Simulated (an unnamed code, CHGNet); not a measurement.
**Ladder of methods for the cohesive energy of antiferromagnetic bcc Cr**

Reference value: 4.15 eV/atom (measured, finite-temperature (and zero-point) corrections as in the cited sets; as tabulated in Jana et al. (2018), arXiv:1807.00350).

| level (code) | value (eV/atom) | cell (Å³/atom) | error (eV/atom) |
|---|---|---|---|
| CHGNet-r²SCAN | 3.57 | 11.56 | -0.58 |
| PBE (unnamed code) | 4.12 | 11.77 | -0.03 |
| r²SCAN (unnamed code) | 3.49 | 12.98 | -0.66 |
| B3LYP (VWN-RPA form) (unnamed code) | 2.56 | 14.28 | -1.59 |

Leaving aside CHGNet-r²SCAN (doubt noted below), B3LYP (VWN-RPA form) (doubt noted below): Closest of the ranked levels: PBE (-0.03 eV/atom). Among them r²SCAN (-0.66 eV/atom) misses by most. Of the ranked levels only PBE lands within 0.5 eV/atom.

Free atoms are spin-polarised, in the lowest state found; at levels without +SOC their spin–orbit coupling is left out. Spin-polarised runs: PBE (opposed moments), r²SCAN (opposed moments), B3LYP (VWN-RPA form) (opposed moments). CHGNet-r²SCAN: free atoms can lie outside what these potentials were trained on. PBE, r²SCAN, B3LYP (VWN-RPA form): the commensurate order stands in for chromium's spin-density wave, and the size of the moments varies much between levels. B3LYP (VWN-RPA form): the cell is over a tenth larger than the published one (another phase or state, or a fault of the published cell, is possible). B3LYP (VWN-RPA form): the free atom's electronic state is in doubt. Each level is taken at its own relaxed cell. Cutoffs and k meshes differ between the levels. The unnamed code's density-functional and Hartree–Fock values are scalar-relativistic unless marked +SOC, with PAW data made under PBE.

Machine-learned potentials (CHGNet-r²SCAN) are trained on DFT data: a solid inside that data is no test of them.

Differences are worked out from the printed values.

The unnamed code is an electronic-structure program.
